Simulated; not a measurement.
# Property card for NbAu2

NbAu$_{2}$:
```
NbAu2
1.0
    4.66432     0.00000     0.00000
   -2.33216     4.03942     0.00000
    0.00000     0.00000     2.73882
Au Nb
2 1
Direct
  0.33333   0.66667   0.50000
  0.66667   0.33333   0.50000
  0.00000   0.00000   0.00000
```

Space group P6/mmm (No. 191); conventional cell a = b = 4.6643 Å, c = 2.7388 Å, α = β = 90.00°, γ = 120.00°.

Method: r²SCAN (plane waves, PAW). Geometry: relaxed at this level of theory. Other levels are named where they apply.

### Cell and energy

| Property | Result |
|---|---|
| Volume per atom | 17.20 Å³ |
| Density | 15.67 g/cm³ |
| Formation energy from the elements (no fitted shifts) | -0.17 eV/atom |

### Electronic structure

| Item | Result |
|---|---|
| Electronic character | metallic (no gap) |
| Density of states at the Fermi level | 0.27 states/eV per atom (mean over ±0.08 eV) |
| Gap with spin–orbit coupling | none (metallic) |

### Mechanics

| Item | Value |
|---|---|
| Bulk modulus (Birch–Murnaghan fit) | 196 GPa |
| Pressure derivative B′ | 5.1 |

### Charges

| Property | Result |
|---|---|
| Bader charges | Au -0.60, Nb +1.21 e |

Measured values beside these (the calculation is for a static lattice, so differences also hold thermal and zero-point effects unless the basis says static lattice):

```tsv
quantity	measured	r²SCAN	basis and source
ΔH_f (eV/atom)	-0.14	-0.17	room temperature; 298 K; as given in Amanda Wang, Ryan Kingsbury, Matthew McDermott et al., Scientific Reports (2021), doi:10.1038/s41598-021-94550-5
```

The workflow started from an entry of the Crystallography Open Database (COD). Whether it is the stable phase at ambient conditions was not checked. The r²SCAN relaxation kept the symmetry of its start; whether a distortion lowers the energy is not shown. No spin polarisation was allowed. Axis ratios of metals converge slowly with the k-mesh, so a and c are less sure than the volume. The references are the lowest solids computed at this level, not always the standard phases. Spin–orbit coupling is left out wherever it is not named.

Potentials: the later of the program's two PAW sets.
